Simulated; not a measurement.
**Equilibrium lattice constant a of some phosphides, arsenides and antimonides**

Method: PBE-D3(BJ) (plane waves, PAW). References are measured values corrected to a static lattice or taken at low temperature (these still hold zero-point motion).

Values in Å.

| solid | reference | PBE-D3(BJ) | error (%) |
|---|---|---|---|
| zinc-blende AlP | 5.451 | 5.452 | +0.02 |
| zinc-blende InSb | 6.468 | 6.545 | +1.19 |
| zinc-blende AlAs | 5.649 | 5.665 | +0.28 |
| zinc-blende BP | 4.525 | 4.507 | -0.40 |
| zinc-blende InP | 5.858 | 5.894 | +0.61 |
| zinc-blende GaP | 5.439 | 5.446 | +0.13 |
| zinc-blende GaAs | 5.64 | 5.676 | +0.64 |
| zinc-blende InAs | 6.047 | 6.111 | +1.06 |

Over these 8 solids the mean error is +0.44 %, the mean absolute error 0.54 % (median 0.51 %), and the worst case zinc-blende InSb at +1.19 %; the value is above the reference in 7 of 8 cases.

All these references are brought to a static lattice.

Spin–orbit coupling is left out, also for the solids with elements from indium on (zinc-blende InSb, zinc-blende InP, zinc-blende InAs); its size isn't shown.

Differences are worked out from the printed values.

Caveats: the gap of the solid is closed in this run (zinc-blende InSb, zinc-blende InAs). The program's density-functional and Hartree–Fock values are scalar-relativistic unless marked +SOC, with PAW data made under PBE.

Not in this set, of the phosphides, arsenides and antimonides with a reference value in our tables and a result at some level: 14 for a reference at room or unstated temperature (zinc-blende BAs, chalcopyrite CdGeAs2, zinc-blende GaSb, anti-La2O3-type Mg3Sb2, NiAs-type MnAs and 9 more). These can be a level's worst cases. At least 3 more with a reference value are held back for tests. Layered and molecular crystals are counted apart.

References as tabulated in Mejia-Rodriguez and Trickey (2018), arXiv:1807.09216.

The program is a code for electronic structure.
